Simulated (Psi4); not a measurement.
# C2H2F2 (vinylidene fluoride) at wB97X/6-31+G(d) (spherical functions)

We compute energy and forces of C2H2F2 (vinylidene fluoride). The job is set up through a Python script.

Program for the calculation: Psi4 1.11.

2 further runs of the same task are left out: 2 set aside as unsound or not needed.

## Step 1: The molecule

C2H2F2: 6 atoms, total charge 0, spin state singlet. As SMILES, `C=C(F)F`. The coordinates come from a PBE0-D4/def2-TZVP relaxation.

Bond lengths: C1–C2 1.315 Å, C2–F3 1.313 Å, C2–F4 1.313 Å, C1–H5 1.079 Å, C1–H6 1.079 Å. Angles: C1–C2–F3 125.2°, C1–C2–F4 125.2°, F3–C2–F4 109.6°, C2–C1–H5 119.7°, C2–C1–H6 119.7°, H5–C1–H6 120.6°.

## Step 2: Energy and forces at wB97X/6-31+G(d) (spherical functions)

calc.py

```python
import psi4

psi4.set_memory('1600 MB')
psi4.set_num_threads(1)
psi4.set_output_file('output.dat', False)

mol = psi4.geometry("""
C     -0.115900     0.471000    -0.544400
C      0.105000    -0.394600     0.420100
F     -0.454900    -0.363600     1.607600
F      0.919200    -1.422100     0.343000
H      0.394200     0.360600    -1.488400
H     -0.805600     1.284800    -0.384200
units angstrom
symmetry c1
""")

psi4.set_options(dict(puream=True, e_convergence=1e-09, d_convergence=1e-08, scf_type='pk', dft_radial_points=99, dft_spherical_points=590))

e_tot = psi4.gradient('wb97x/6-31+G*')
print('gradient / Eh bohr^-1')
print(e_tot.np.round(6))
```

Run with:

```
$ python calc.py
```

What values should one expect? Wanted: total energy; dipole moment; HOMO energy; LUMO energy; HOMO–LUMO gap; largest force on an atom.

Computed results:

Level: wB97X/6-31+G* (spherical functions).

| quantity | value |
| --- | --- |
| total energy | -277.01034 Eh |
| dipole moment | 1.35 D |
| HOMO energy | -10.22 eV |
| LUMO energy | 2.25 eV |
| HOMO–LUMO gap | 12.47 eV |
| largest force on an atom | 0.687 eV/Å |

The largest force is 0.69 eV/Å: the shape isn't a stationary point for this species at this level. The measured dipole moment is 1.38 D (NIST CCCBDB); the computed value is 0.03 D (2.3 %) too low.

**Sources of the measured values.**

NIST CCCBDB quotes, for the gas: dipole moment 1.38 D.

Run time: the Psi4 run behind this (6 atoms in its input) needed 11 s on one thread of AMD EPYC 9R45 (Zen 5). The host was shared, so the time is rough.
